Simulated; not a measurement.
# NH3 (singlet): trial inputs and their diagnosis at scale of all distances = 1.000

2 inputs are run for NH3 (singlet) as typed; the log has to tell whether the result can be used and what must change.

The runs use an electronic-structure code, Gaussian basis; the settings change from run to run.

14 further runs of the same task are left out: 3 for a known fault of the program, 9 that didn't finish, 2 set aside as unsound or not needed.

### 1 The geometry

The geometry derives from a PBE0/def2-TZVP stationary point (not a proven minimum). All distances are scaled together.

4 atoms, charge 0, spin multiplicity 1.

Atoms are counted from 1 here; the program's logs count them from 0.

Bond lengths: N1–H2 1.012 Å, N1–H3 1.012 Å, N1–H4 1.012 Å. Angles: H2–N1–H3 107.1°, H2–N1–H4 107.1°, H3–N1–H4 107.1°.

### 2 Input 1

Contents of in.yaml:

```yaml
crystal:
  periodic: [false, false, false]
  atoms:
    - {symbol: N, position_ang: [0.000346, -0.000071, -0.066679]}
    - {symbol: H, position_ang: [0.938533, 0.012953, 0.313733]}
    - {symbol: H, position_ang: [-0.482601, 0.808210, 0.305505]}
    - {symbol: H, position_ang: [-0.460745, -0.820176, 0.307354]}
basis:
  gaussian: {orbitals: def2-mTZVP}
correlation: {active_space: {ras: {orbitals: [4, 0, 23], electrons: 9, max_holes: 2, max_particles: 2}, fixed_orbitals: true}}
scf: {omitted_lower_state_checks: [cluster_reference]}
```

Run with:

```bash
dft run in.yaml --threads 1 --pin off --events-out ev --progress --plain --max-ram 2393MiB
```

The log of the run:

```text
Functional definition: HF
  name "HF"
  cite "Fock, Z. Phys. 61, 126 (1930) doi:10.1007/BF01340294"
  parent pbe
  exchange = exact_x
  correlation = 0
these checks for a lower state are left out or cut short: cluster_reference
264 factors; integrals over basis functions are off by at most 1.0e-3 eV
mean field evaluation 1: about -1527.6717 eV, gradient 3.0e1 eV
mean field evaluation 2: about -1527.6720 eV, gradient 3.0e1 eV
mean field evaluation 4: about -1529.4880 eV, gradient 1.6e0 eV
mean field evaluation 8: about -1529.4979 eV, gradient 5.1e-4 eV
mean field -1529.49794487 eV, -56.2080127430 hartree, gradient 2.4e-6 eV, S^2 0.000000; 0 other end points of the search recorded, 0 dependent functions left out
reference -1529.49794487 eV, -56.2080127430 hartree; 5, 5 occupied and 23, 23 virtual orbitals, 264 factors
Error: 9 electrons in 27 orbitals form no window around the highest filled level of the reference
```

It took 0.09 s on 1 thread of Arm Neoverse V1, shared host.

Diagnosis: The run stopped with an error. The electron count of the restricted space is wrong. To mend it, count the correlated electrons again.

### 3 Input 2

Contents of in.yaml:

```yaml
crystal:
  periodic: [false, false, false]
  atoms:
    - {symbol: N, position_ang: [0.000346, -0.000071, -0.066679]}
    - {symbol: H, position_ang: [0.938533, 0.012953, 0.313733]}
    - {symbol: H, position_ang: [-0.482601, 0.808210, 0.305505]}
    - {symbol: H, position_ang: [-0.460745, -0.820176, 0.307354]}
basis:
  gaussian: {orbitals: def2-TZVP}
magnetization: {spin_polarized: false}
correlation: {method: sc_nevpt2, electrons: all}
```

Launched as before.

The log of the run:

```text
Error: this correlation method needs an active space: name one as the reference
```

Wall time 0.03 s (1 thread of Arm Neoverse V1, shared host).

**Diagnosis.** The run was refused. This method needs an active space and has none. Cure: add an active_space block.

### 4 How the runs ended

```
input                  level                ended                                                cause    time
    1        CISD/def2-mTZVP  stopped by an error  the electron count of the restricted space is wrong  0.09 s
    2  'sc_nevpt2'/def2-TZVP              refused       this method needs an active space and has none  0.03 s
```

1 stopped by an error, 1 refused.
